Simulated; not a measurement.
In LDA (plane waves, PAW), LiBr in the rock salt structure (Fm-3m) relaxes to a = 5.310 Å. Li has 6 nearest neighbours from 2.66 Å (octahedral); Br has 6 nearest neighbours from 2.66 Å (octahedral). Against the elements it lies at -1.60 eV/atom, with no fitted shifts.

The Kohn–Sham gap is 5.14 eV (smallest direct gap 5.15 eV). The valence maximum lies on the K–Γ line, 78 % of the way from K and the conduction minimum at Γ. Electrons at the band edge weigh 0.34 mₑ (isotropic). The hole mass is 0.41, 1.5, 9.0 mₑ (principal values).

An equation-of-state fit gives a bulk modulus of 33.3 GPa. The relaxed-ion elastic constants in GPa are C11 = 62.0, C12 = 18.9, C44 = 22.1. The elastic constants imply a Debye temperature near 296 K. Perturbation theory gives ε∞ = 3.69. Letting the ions move raises it to ε0 = 11.6. Born charges are Li +1.21, Br -1.21 e. The phonon dispersion is stable (no imaginary branch). Without the LO–TO term the highest mode at Γ lies at 196 cm^-1.

Measured, for comparison: gap (eV) 7.60 [temperature not stated; as given in arXiv:2211.14644] against 5.14 (no spin–orbit coupling); a (Å) 5.459 [0 K or low temperature; as given in Klaus Doll, Hermann Stoll, Physical review. B, Condensed matter (1998), arXiv:cond-mat/9801031] against 5.310; B₀ (GPa) 26.3 [0 K or low temperature; 4 K; as given in Klaus Doll, Hermann Stoll, Physical review. B, Condensed matter (1998), arXiv:cond-mat/9801031] against 33.3. The calculation is for a static lattice.

The LDA relaxation kept the symmetry of its start. The references are the lowest solids computed at this level, not always the standard phases. Scalar-relativistic: spin–orbit coupling is off unless named, which matters more the heavier the elements.

Potentials: the later of the program's two PAW sets.
